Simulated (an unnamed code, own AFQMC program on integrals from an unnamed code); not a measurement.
# HO2+ (singlet): quantum Monte Carlo beside coupled cluster, cc-pVDZ

Aim: compute HO2+ (singlet) with auxiliary-field quantum Monte Carlo on the same integrals as coupled cluster, and set the energies side by side.

Method: cc-pVDZ, frozen cores; program: unnamed code, Gaussian basis, and an in-house AFQMC program on its integrals; all values are calculated.

To be run: PBE (unrestricted); r2SCAN (unrestricted); PBE0 (unrestricted); B3LYP (unrestricted); wB97M-V (unrestricted); B2PLYP (unrestricted); CCSD(T) on RHF; CCSDT(Q) on RHF; CCSD(T) on RHF; CCSD(T) on RHF; Phaseless AFQMC, CISD trial on RHF; UHF; CCSD(T) on UHF; CCSDT(Q) on UHF; Phaseless AFQMC, CISD trial on UHF; Free-projection AFQMC, CISD trial on UHF.

3 further runs of the same task are left out: 3 that didn't finish.

## (1) The system

The geometry is a PBE0/def2-TZVP stationary point (not a proven minimum) of the parent state, kept for this charge and spin.

3 atoms, charge 1, spin multiplicity 1.

Atoms are counted from 1 here; the program's logs count them from 0.

Bond lengths: O1–O2 1.309 Å, O1–H3 0.975 Å. Angles: O2–O1–H3 105.8°.

## (2) PBE (unrestricted)

in.yaml reads:

```yaml
crystal:
  periodic: [false, false, false]
  atoms:
    - {symbol: O, position_ang: [0.000000, -0.101504, 0.618658]}
    - {symbol: O, position_ang: [0.000000, 0.051156, -0.681136]}
    - {symbol: H, position_ang: [0.000000, 0.799197, 0.991739]}
basis:
  gaussian: {orbitals: cc-pVDZ}
total_charge: 1
magnetization: {spin_polarized: true, initial_magnetization: 0}
hamiltonian: {xc: {name: PBE}}
output: {orbitals: {seedname: orbitals}}
```

On the command line:

```console
$ dft run in.yaml --threads 1 --pin off --events-out ev --progress --plain --max-ram 1843MiB
```

Log:

```text
Functional definition: PBE
  name "PBE"
  cite "Perdew, Burke & Ernzerhof, Phys. Rev. Lett. 77, 3865 (1996) doi:10.1103/PhysRevLett.77.3865"
  parent pbe
  parameter kappa = 0.804
  parameter beta = 0.06672455060314922
  exchange = pbe_x(kappa = kappa, mu = beta*pi^2/3)
  correlation = pbe_c(beta = beta)
328 factors; their error is unknown
mean field evaluation 1: about -4087.0116 eV, gradient 3.3e1 eV
mean field evaluation 2: about -4073.6934 eV, gradient 6.7e1 eV
mean field evaluation 4: about -4090.6718 eV, gradient 6.4e0 eV
mean field evaluation 8: about -4090.8324 eV, gradient 9.1e-1 eV
mean field evaluation 16: about -4090.8076 eV, gradient 2.1e-5 eV
mean field evaluation 32: about -4091.0853 eV, gradient 7.3e-1 eV
mean field evaluation 64: about -4090.6283 eV, gradient 1.1e1 eV
mean field evaluation 96: about -4091.1334 eV, gradient 3.0e0 eV
mean field -4091.28202259 eV, -150.3518411596 hartree, gradient 2.1e-5 eV, S^2 0.797861; 9 other end points of the search recorded, 0 dependent functions left out
reference -4091.28203512 eV, -150.3518416202 hartree; 8, 8 occupied and 25, 25 virtual orbitals, 328 factors
Total energy: -4091.28203512 eV, -150.3518416202 hartree
```

Wall time 2.4 s (1 thread of Arm Neoverse V2, shared host).

From the report: ⟨S²⟩ of the determinant 0.798 (pure singlet: 0.00). The determinant is far from a pure spin state, so its energy mixes those of several spin states (harmless only where they are near-degenerate, as at dissociation).

## (3) r2SCAN (unrestricted)

in.yaml, as its differences from that of step 2:

```diff
@@ -10,3 +10,2 @@
 magnetization: {spin_polarized: true, initial_magnetization: 0}
-hamiltonian: {xc: {name: PBE}}
-output: {orbitals: {seedname: orbitals}}
+hamiltonian: {xc: {name: r2SCAN}}
```

Launched as before.

Log, shortened:

```text
Functional definition: r2SCAN
  name "r2SCAN"
  cite "Furness, Kaplan, Ning, Perdew & Sun, J. Phys. Chem. Lett. 11, 8208 (2020) doi:10.1021/acs.jpclett.0c02405"
  cite "Furness, Kaplan, Ning, Perdew & Sun, J. Phys. Chem. Lett. 11, 9248 (2020) doi:10.1021/acs.jpclett.0c03077"
  parent r2scan
[...]
328 factors; their error is unknown
[...]
mean field -4093.09803603 eV, -150.4185784226 hartree, gradient 1.0e-5 eV, S^2 0.843831; 9 other end points of the search recorded, 0 dependent functions left out
reference -4093.09803899 eV, -150.4185785312 hartree; 8, 8 occupied and 25, 25 virtual orbitals, 328 factors
Total energy: -4093.09803899 eV, -150.4185785312 hartree
```

Run time: 7 s. Hardware: 1 thread of Arm Neoverse V2, shared host.

From the report: ⟨S²⟩ of the determinant 0.844 (pure singlet: 0.00). The determinant is far from a pure spin state, so its energy mixes those of several spin states (harmless only where they are near-degenerate, as at dissociation).

## (4) PBE0 (unrestricted)

in.yaml, as its differences from that of step 3:

```diff
@@ -10,2 +10,3 @@
 magnetization: {spin_polarized: true, initial_magnetization: 0}
-hamiltonian: {xc: {name: r2SCAN}}
+hamiltonian: {xc: {name: PBE0}}
+output: {orbitals: {seedname: orbitals}}
```

Same command.

Log, shortened:

```text
Functional definition: PBE0
  name "PBE0"
  cite "Adamo & Barone, J. Chem. Phys. 110, 6158 (1999) doi:10.1063/1.478522"
  cite "Perdew, Burke & Ernzerhof, Phys. Rev. Lett. 77, 3865 (1996) doi:10.1103/PhysRevLett.77.3865"
  parent pbe
[...]
307 factors; integrals over basis functions are off by at most 1.4e-3 eV
[...]
mean field -4090.67668338 eV, -150.3295953538 hartree, gradient 3.3e-6 eV, S^2 0.837969; 6 other end points of the search recorded, 0 dependent functions left out
reference -4090.67669278 eV, -150.3295956993 hartree; 8, 8 occupied and 25, 25 virtual orbitals, 307 factors
Total energy: -4090.67669278 eV, -150.3295956993 hartree
```

It took 2 s on 1 thread of Arm Neoverse V2, shared host.

From the report: ⟨S²⟩ of the determinant 0.838 (pure singlet: 0.00). The determinant is far from a pure spin state, so its energy mixes those of several spin states (harmless only where they are near-degenerate, as at dissociation).

## (5) B3LYP (unrestricted)

in.yaml, as its differences from that of step 4:

```diff
@@ -10,3 +10,2 @@
 magnetization: {spin_polarized: true, initial_magnetization: 0}
-hamiltonian: {xc: {name: PBE0}}
-output: {orbitals: {seedname: orbitals}}
+hamiltonian: {xc: {name: B3LYP}}
```

The command is unchanged.

Log, shortened:

```text
Functional definition: B3LYP
  name "B3LYP"
  cite "Stephens, Devlin, Chabalowski & Frisch, J. Phys. Chem. 98, 11623 (1994) doi:10.1021/j100096a001"
  cite "Becke, Phys. Rev. A 38, 3098 (1988) doi:10.1103/PhysRevA.38.3098"
  cite "Lee, Yang & Parr, Phys. Rev. B 37, 785 (1988) doi:10.1103/PhysRevB.37.785"
  cite "Vosko, Wilk & Nusair, Can. J. Phys. 58, 1200 (1980) doi:10.1139/p80-159"
[...]
307 factors; integrals over basis functions are off by at most 1.4e-3 eV
[...]
mean field -4094.90793442 eV, -150.4850909618 hartree, gradient 6.6e-6 eV, S^2 0.815714; 5 other end points of the search recorded, 0 dependent functions left out
reference -4094.90804206 eV, -150.4850949174 hartree; 8, 8 occupied and 25, 25 virtual orbitals, 307 factors
Total energy: -4094.90804206 eV, -150.4850949174 hartree
```

Wall time 1.9 s (1 thread of Arm Neoverse V2, shared host).

From the report: ⟨S²⟩ of the determinant 0.816 (pure singlet: 0.00). The determinant is far from a pure spin state, so its energy mixes those of several spin states (harmless only where they are near-degenerate, as at dissociation).

## (6) wB97M-V (unrestricted)

in.yaml, as its differences from that of step 5:

```diff
@@ -10,2 +10,3 @@
 magnetization: {spin_polarized: true, initial_magnetization: 0}
-hamiltonian: {xc: {name: B3LYP}}
+hamiltonian: {xc: {name: wB97M-V}}
+output: {orbitals: {seedname: orbitals}}
```

The command is unchanged.

Log, shortened:

```text
Functional definition: wB97M-V
  name "wB97M-V"
  cite "Mardirossian & Head-Gordon, J. Chem. Phys. 144, 214110 (2016) doi:10.1063/1.4952647"
  cite "Becke, J. Chem. Phys. 107, 8554 (1997) doi:10.1063/1.475007"
  cite "Vydrov & Van Voorhis, J. Chem. Phys. 133, 244103 (2010) doi:10.1063/1.3521275"
  # Of w^i u^j: cxij and so on, Table III.
[...]
  gx(w, u) = 1 - cx + cx01*u + cx10*w
  gss(w, u) = css00 + css04*u^4 + css10*w + css20*w^2 + css43*w^4*u^3
  gos(w, u) = cos00 + cos10*w + (cos20 + cos21*u)*w^2 + (cos60 + cos61*u)*w^6
[...]
      + integral(e_c_pw_mod_opposite_spin*gos(b97_w_opposite, b97_u_opposite)) + vv10(b, c)
307 factors; integrals over basis functions are off by at most 1.4e-3 eV
70 factors; integrals over basis functions are off by at most 2.4e-5 eV
[...]
mean field -4093.66969117 eV, -150.4395863615 hartree, gradient 5.3e-6 eV, S^2 0.722385; 5 other end points of the search recorded, 0 dependent functions left out
reference -4093.66970409 eV, -150.4395868363 hartree; 8, 8 occupied and 25, 25 virtual orbitals, 307 factors
Total energy: -4093.66970409 eV, -150.4395868363 hartree
```

Wall time 5.5 s (1 thread of Arm Neoverse V2, shared host).

From the report: ⟨S²⟩ of the determinant 0.722 (pure singlet: 0.00). The determinant is far from a pure spin state, so its energy mixes those of several spin states (harmless only where they are near-degenerate, as at dissociation).

## (7) B2PLYP (unrestricted)

in.yaml, as its differences from that of step 6:

```diff
@@ -10,3 +10,3 @@
 magnetization: {spin_polarized: true, initial_magnetization: 0}
-hamiltonian: {xc: {name: wB97M-V}}
-output: {orbitals: {seedname: orbitals}}
+hamiltonian: {xc: {name: B2PLYP}}
+correlation: {electrons: outside_noble_gas}
```

The command is unchanged.

Log, shortened:

```text
Functional definition: B2PLYP
  name "B2PLYP"
  cite "Grimme, J. Chem. Phys. 124, 034108 (2006) doi:10.1063/1.2148954"
  cite "Becke, Phys. Rev. A 38, 3098 (1988) doi:10.1103/PhysRevA.38.3098"
  cite "Lee, Yang & Parr, Phys. Rev. B 37, 785 (1988) doi:10.1103/PhysRevB.37.785"
[...]
307 factors; integrals over basis functions are off by at most 1.4e-3 eV
[...]
mean field -4088.32526781 eV, -150.2431824255 hartree, gradient 6.3e-8 eV, S^2 0.994574; 8 other end points of the search recorded, 0 dependent functions left out
2 core orbitals not correlated: weight in the atoms' cores, before any rotation towards them, 1.000 or more for the frozen orbitals, at most 0.000 for the correlated occupied ones
reference -4088.32533639 eV, -150.2431849458 hartree; 6, 6 occupied and 25, 25 virtual orbitals, 307 factors
second order -11.73710651 eV of doubles, -0.00000000 eV of singles
Total energy: -4091.49435515 eV, -150.3596442371 hartree
```

It took 5 s on 1 thread of Arm Neoverse V2, shared host.

From the report: ⟨S²⟩ of the determinant 0.995 (pure singlet: 0.00). The determinant is far from a pure spin state, so its energy mixes those of several spin states (harmless only where they are near-degenerate, as at dissociation).

## (8) CCSD(T) on RHF

in.yaml, as its differences from that of step 7:

```diff
@@ -9,4 +9,3 @@
 total_charge: 1
-magnetization: {spin_polarized: true, initial_magnetization: 0}
-hamiltonian: {xc: {name: B2PLYP}}
-correlation: {electrons: outside_noble_gas}
+magnetization: {spin_polarized: false}
+correlation: {method: ccsd_t, electrons: outside_noble_gas, hamiltonian_folder: ham}
```

Same command.

Log, shortened:

```text
Functional definition: HF
  name "HF"
  cite "Fock, Z. Phys. 61, 126 (1930) doi:10.1007/BF01340294"
  parent pbe
[...]
307 factors; integrals over basis functions are off by at most 1.4e-3 eV
[...]
mean field -4074.08895698 eV, -149.7200076524 hartree, gradient 2.9e-6 eV, S^2 0.000000; 2 other end points of the search recorded, 0 dependent functions left out; unrestricted orbitals would lower it
[...]
determinant -4074.08895698 eV, -149.7200076524 hartree, with singles and doubles -4085.12197809 eV, -150.1254636996 hartree
determinant -4072.18140211 eV, -149.6499063040 hartree, with singles and doubles -4082.39097622 eV, -150.0251012320 hartree
unrestricted determinant -4075.56089917 eV, -149.7741005302 hartree, S^2 1.0230
2 core orbitals not correlated: weight in the atoms' cores, before any rotation towards them, 1.000 or more for the frozen orbitals, at most 0.000 for the correlated occupied ones
reference -4074.08895698 eV, -149.7200076524 hartree; 6, 6 occupied and 25, 25 virtual orbitals, 307 factors
second order -10.84892287 eV of doubles, -0.00000000 eV of singles
cycle   1  -11.03330132 eV  change   -2.8e-4 eV  update   1.3e-3
[...]
cycle   9  -11.03365452 eV  change   -3.7e-6 eV  update   2.5e-6
perturbative correction -0.53745361 eV, -0.0197510557 hartree
Total energy: -4085.66006511 eV, -150.1452380328 hartree
```

Wall time 1.3 s (1 thread of Arm Neoverse V2, shared host).

From the report: correlation -11.5711 eV; T1 0.042; largest double amplitude 0.20.

This run also writes the integrals to the folder ham.

## (9) CCSDT(Q) on RHF

in.yaml, as its differences from that of step 8:

```diff
@@ -10,2 +10,2 @@
 magnetization: {spin_polarized: false}
-correlation: {method: ccsd_t, electrons: outside_noble_gas, hamiltonian_folder: ham}
+correlation: {method: ccsdt_q, electrons: outside_noble_gas}
```

The command is unchanged.

Log, shortened:

```text
Functional definition: HF
  name "HF"
  cite "Fock, Z. Phys. 61, 126 (1930) doi:10.1007/BF01340294"
  parent pbe
[...]
542 factors; integrals over basis functions are off by at most 1.4e-7 eV
[...]
mean field -4074.08897396 eV, -149.7200082765 hartree, gradient 2.9e-6 eV, S^2 0.000000; 2 other end points of the search recorded, 0 dependent functions left out; unrestricted orbitals would lower it
[...]
determinant -4074.08897396 eV, -149.7200082765 hartree, with singles and doubles -4085.12201110 eV, -150.1254649128 hartree
determinant -4072.18143407 eV, -149.6499074785 hartree, with singles and doubles -4082.39102220 eV, -150.0251029220 hartree
unrestricted determinant -4075.56094023 eV, -149.7741020392 hartree, S^2 1.0230
2 core orbitals not correlated: weight in the atoms' cores, before any rotation towards them, 1.000 or more for the frozen orbitals, at most 0.000 for the correlated occupied ones
reference -4074.08897396 eV, -149.7200082765 hartree; 6, 6 occupied and 25, 25 virtual orbitals, 542 factors
second order -10.84896533 eV of doubles, -0.00000000 eV of singles
cycle   1  -10.14625457 eV  change    7.0e-1 eV  update   1.7e-1
[...]
cycle  22  -11.55943753 eV  change   -3.4e-7 eV  update   3.1e-7
perturbative correction -0.09656396 eV, -0.0035486602 hartree
Total energy: -4085.74497546 eV, -150.1483584307 hartree
```

Run time: 3.6 s. Hardware: 1 thread of Arm Neoverse V2, shared host.

From the report: correlation -11.6560 eV; T1 0.040; largest double amplitude 0.24.

## (10) CCSD(T) on RHF

in.yaml, as its differences from that of step 9:

```diff
@@ -7,5 +7,5 @@
 basis:
-  gaussian: {orbitals: cc-pVDZ}
+  gaussian: {orbitals: def2-TZVPP}
 total_charge: 1
 magnetization: {spin_polarized: false}
-correlation: {method: ccsdt_q, electrons: outside_noble_gas}
+correlation: {method: ccsd_t, electrons: outside_noble_gas}
```

Launched as before.

Log, shortened:

```text
Functional definition: HF
  name "HF"
  cite "Fock, Z. Phys. 61, 126 (1930) doi:10.1007/BF01340294"
  parent pbe
[...]
490 factors; integrals over basis functions are off by at most 9.7e-4 eV
[...]
mean field -4075.65336443 eV, -149.7774985656 hartree, gradient 2.2e-6 eV, S^2 0.000000; 2 other end points of the search recorded, 0 dependent functions left out; unrestricted orbitals would lower it
[...]
determinant -4075.65336443 eV, -149.7774985656 hartree, with singles and doubles -4088.90730365 eV, -150.2645718481 hartree
determinant -4073.76420690 eV, -149.7080733070 hartree, with singles and doubles -4086.26839995 eV, -150.1675939258 hartree
unrestricted determinant -4077.16253019 eV, -149.8329593843 hartree, S^2 1.0259
2 core orbitals not correlated: weight in the atoms' cores, before any rotation towards them, 1.000 or more for the frozen orbitals, at most 0.000 for the correlated occupied ones
reference -4075.65336443 eV, -149.7774985656 hartree; 6, 6 occupied and 68, 68 virtual orbitals, 490 factors
second order -13.12161655 eV of doubles, -0.00000000 eV of singles
cycle   1  -13.15772902 eV  change    -1.1e0 eV  update   2.0e-2
[...]
cycle  11  -13.20293832 eV  change    6.4e-7 eV  update   3.2e-6
perturbative correction -0.75456287 eV, -0.0277296741 hartree
Total energy: -4089.61086562 eV, -150.2904272737 hartree
```

It took 4.1 s on 1 thread of Arm Neoverse V2, shared host.

From the report: correlation -13.9575 eV; T1 0.042; largest double amplitude 0.19.

## (11) CCSD(T) on RHF

in.yaml, as its differences from that of step 10:

```diff
@@ -7,3 +7,3 @@
 basis:
-  gaussian: {orbitals: def2-TZVPP}
+  gaussian: {orbitals: "def2-QZVPP.json"}
 total_charge: 1
```

Launched as before.

Log, shortened:

```text
Functional definition: HF
  name "HF"
  cite "Fock, Z. Phys. 61, 126 (1930) doi:10.1007/BF01340294"
  parent pbe
[...]
916 factors; integrals over basis functions are off by at most 1.8e-3 eV
[...]
mean field -4075.84665036 eV, -149.7846016926 hartree, gradient 2.1e-6 eV, S^2 0.000000; 2 other end points of the search recorded, 0 dependent functions left out; unrestricted orbitals would lower it
[...]
determinant -4075.84665036 eV, -149.7846016926 hartree, with singles and doubles -4090.01559845 eV, -150.3053009311 hartree
determinant -4073.95358932 eV, -149.7150329827 hartree, with singles and doubles -4087.38571977 eV, -150.2086546722 hartree
unrestricted determinant -4077.35728109 eV, -149.8401163479 hartree, S^2 1.0265
2 core orbitals not correlated: weight in the atoms' cores, before any rotation towards them, 1.000 or more for the frozen orbitals, at most 0.000 for the correlated occupied ones
reference -4075.84665036 eV, -149.7846016926 hartree; 6, 6 occupied and 136, 136 virtual orbitals, 916 factors
second order -14.04593678 eV of doubles, -0.00000000 eV of singles
cycle   1  -13.93296555 eV  change    -1.4e0 eV  update   2.2e-2
[...]
cycle  10  -13.99039829 eV  change   -1.1e-6 eV  update   3.3e-6
perturbative correction -0.81810824 eV, -0.0300649232 hartree
Total energy: -4090.65515689 eV, -150.3288042699 hartree
```

It took 24 s on 1 thread of Arm Neoverse V2, shared host; peak memory 0.67 GiB.

From the report: correlation -14.8085 eV; T1 0.041; largest double amplitude 0.19.

## (12) Phaseless AFQMC, CISD trial on RHF

It reads the integrals that the CCSD(T) run on this determinant wrote.

On the command line:

```console
$ afqmc ham --method phaseless --trial cisd --walkers 90 --populations 1 --least-time 40 --time-step 0.005 --steps-per-block 50 --equilibration-blocks 28 --max-blocks 300 --target-error 0.00042 --factor-cut 1e-05 --seed 6267 --release-times 0.24,0.51,0.99,1.62,2.4 --release-step 0.03 --release-every 4 --taylor-order 6
```

Log:

```text
orbitals 31  electrons 6 6  factors 229 of 307
reference energy -149.72000765 Eh
CCSD correlation -0.40547914 Eh in 15 cycles, weight of the determinant in the CISD state 0.8379
energy of the start -150.125487 Eh
 block  time / (1/Eh)  mean weight  energy / Eh
     1     0.250  0.9969  -150.122878
     2     0.500  1.0017  -150.129881
     3     0.750  1.0017  -150.147068
     4     1.000  1.0022  -150.144468
     5     1.250  0.9989  -150.133989
     6     1.500  1.0002  -150.140522
     7     1.750  0.9977  -150.136836
     8     2.000  0.9987  -150.132617
     9     2.250  1.0017  -150.137144
    10     2.500  1.0025  -150.162390
    17     4.250  1.0003  -150.136926
    25     6.250  1.0002  -150.159861
    33     8.250  0.9999  -150.148259
    41    10.250  1.0013  -150.140371
    49    12.250  0.9987  -150.143417
    57    14.250  0.9997  -150.151244
    65    16.250  0.9999  -150.133643
    73    18.250  1.0018  -150.154235
    81    20.250  0.9993  -150.145209
    89    22.250  1.0032  -150.152258
    97    24.250  1.0040  -150.161907
   105    26.250  0.9970  -150.139765
   113    28.250  1.0004  -150.147511
   121    30.250  1.0003  -150.169827
   129    32.250  0.9995  -150.135527
   137    34.250  1.0012  -150.155325
   145    36.250  0.9991  -150.127673
   153    38.250  0.9994  -150.142693
   161    40.250  0.9969  -150.128481
   169    42.250  0.9975  -150.139397
   177    44.250  0.9987  -150.137301
   185    46.250  1.0005  -150.150560
   193    48.250  1.0018  -150.150278
   201    50.250  1.0020  -150.160002
   209    52.250  1.0004  -150.171807
   217    54.250  1.0027  -150.139982
   225    56.250  1.0011  -150.138312
   233    58.250  0.9985  -150.143873
   241    60.250  1.0006  -150.137754
   249    62.250  0.9995  -150.150461
   257    64.250  1.0004  -150.157612
   265    66.250  1.0005  -150.144602
   273    68.250  1.0008  -150.145776
   281    70.250  1.0012  -150.140437
   289    72.250  1.0003  -150.136695
   297    74.250  1.0015  -150.138797
   305    76.250  0.9945  -150.132985
   313    78.250  0.9975  -150.151650
   321    80.250  1.0012  -150.170909
blocks merged  error / Eh  count
     1  0.000672  300
     2  0.000786  150
     4  0.000859  75
     8  0.001019  37
    16  0.001151  18
    32  0.000977  9
released: time / (1/Eh)  energy / Eh  error  mean overlap
  0.24  -150.146592  0.001338  1.0044
  0.51  -150.148003  0.000999  1.0056
  0.99  -150.149160  0.001016  0.9924
  1.62  -150.148058  0.001779  0.9886
  2.40  -150.149244  0.002952  0.9871
energy -150.146645 +/- 0.001151 Eh
```

Energy -4085.6984 ± 0.0313 eV. Caveats: constraint bias not in the error; error above the target.

## (13) UHF

in.yaml reads:

```yaml
crystal:
  periodic: [false, false, false]
  atoms:
    - {symbol: O, position_ang: [0.000000, -0.101504, 0.618658]}
    - {symbol: O, position_ang: [0.000000, 0.051156, -0.681136]}
    - {symbol: H, position_ang: [0.000000, 0.799197, 0.991739]}
basis:
  gaussian: {orbitals: cc-pVDZ}
total_charge: 1
magnetization: {spin_polarized: true, initial_magnetization: 0}
hamiltonian: {xc: hf}
output: {orbitals: {seedname: orbitals}}
```

On the command line:

```console
$ dft run in.yaml --threads 1 --pin off --events-out ev --progress --plain --max-ram 1843MiB
```

Log:

```text
Functional definition: HF
  name "HF"
  cite "Fock, Z. Phys. 61, 126 (1930) doi:10.1007/BF01340294"
  parent pbe
  exchange = exact_x
  correlation = 0
307 factors; integrals over basis functions are off by at most 1.4e-3 eV
mean field evaluation 1: about -4073.3076 eV, gradient 1.3e1 eV
mean field evaluation 2: about -4073.3089 eV, gradient 1.3e1 eV
mean field evaluation 4: about -4074.0491 eV, gradient 1.2e0 eV
mean field evaluation 8: about -4074.0890 eV, gradient 5.9e-2 eV
mean field evaluation 16: about -4074.3240 eV, gradient 1.6e0 eV
mean field evaluation 32: about -4075.5609 eV, gradient 9.6e-4 eV
mean field evaluation 64: about -4075.3113 eV, gradient 8.1e-1 eV
mean field evaluation 96: about -4075.3451 eV, gradient 3.0e-1 eV
mean field evaluation 128: about -4074.0890 eV, gradient 1.6e-2 eV
mean field -4075.56089917 eV, -149.7741005303 hartree, gradient 3.5e-6 eV, S^2 1.022998; 5 other end points of the search recorded, 0 dependent functions left out
reference -4075.56089917 eV, -149.7741005303 hartree; 8, 8 occupied and 25, 25 virtual orbitals, 307 factors
Total energy: -4075.56089917 eV, -149.7741005303 hartree
```

It took 0.36 s on 1 thread of Arm Neoverse V2, shared host.

From the report: ⟨S²⟩ of the determinant 1.023 (pure singlet: 0.00). The determinant is far from a pure spin state, so its energy mixes those of several spin states (harmless only where they are near-degenerate, as at dissociation).

[end of part 1 of 2]
